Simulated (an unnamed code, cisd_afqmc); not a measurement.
System: BeH, charge 0, doublet. BeH (SMILES [BeH], doublet).
B3LYP-D3(BJ)/def2-TZVP minimum from the unnamed code:
```xyz
2

Be     0.0000     0.0000    -0.2695
H      0.0000     0.0000     1.0779
```
Charge 0, spin multiplicity 2.

Property: enthalpy of formation at 298 K (by atomisation, with harmonic B3LYP-D3(BJ) thermal terms and the atoms' measured values of the G2/97 table; no spin-orbit terms), in kJ/mol. Radicals and triplets start from unrestricted determinants; spin-orbit coupling is neglected. Correlated methods leave the cores frozen. No relativity. The Monte Carlo rows (phaseless AFQMC, CISD trial, step 0.005/hartree) carry one-sigma bars that omit the constraint's bias. Outlying blocks are dropped, and bars are widened where a walk drifts. Over all cases where full CI ran beside it in this data, AFQMC minus full CI had a median of +0.1 mEh and passed +0.4 mEh in a tenth of the cases. CBS(X,Y): correlation extrapolated as X^-3, Hartree-Fock from the larger set. A bracket is a step between two methods taken in the basis named. Full CI freezes restricted core orbitals, also for open shells; the composite that ends in it estimates full CI at the basis-set limit. For partners of very few electrons the exact lower level stands in for a higher one. The restricted determinant of Be ([Be], singlet) is unstable towards broken spin symmetry in at least one set run.

Measured: 81.7 kcal/mol, 341.8 kJ/mol (G2/97 table in ASE (Curtiss et al.)).

| level | program | enthalpy of formation at 298 K (kJ/mol) | error against that value |
|---|---|---|---|
| r2SCANh/def2-TZVPD | unnamed code | 303.5 | -38.3 |
| CCSD/CBS(def2-TZVPP,def2-QZVPP) | unnamed code | 340.8 | -1.0 |
| CCSD(T)/def2-TZVPP | unnamed code | 352.0 | 10.2 |
| CCSD(T)/CBS(def2-TZVPP,def2-QZVPP) | unnamed code | 339.2 | -2.6 |
| AFQMC/CISD/def2-TZVPP | cisd_afqmc | 351.6 ± 0.1 | 9.8 |
| AFQMC/CISD/def2-QZVPP | cisd_afqmc | 342.7 ± 0.1 | 0.9 |
| FCI/def2-TZVPP | unnamed code | 351.4 | 9.6 |
| FCI/def2-QZVPP | unnamed code | 342.4 | 0.6 |
| CCSD(T)/CBS(def2-TZVPP,def2-QZVPP) + [AFQMC/CISD - CCSD(T)]/def2-TZVPP | unnamed code + cisd_afqmc | 338.8 ± 0.1 | -3.0 |
| CCSD(T)/CBS(def2-TZVPP,def2-QZVPP) + [FCI - CCSD(T)]/def2-QZVPP | unnamed code | 338.6 | -3.2 |
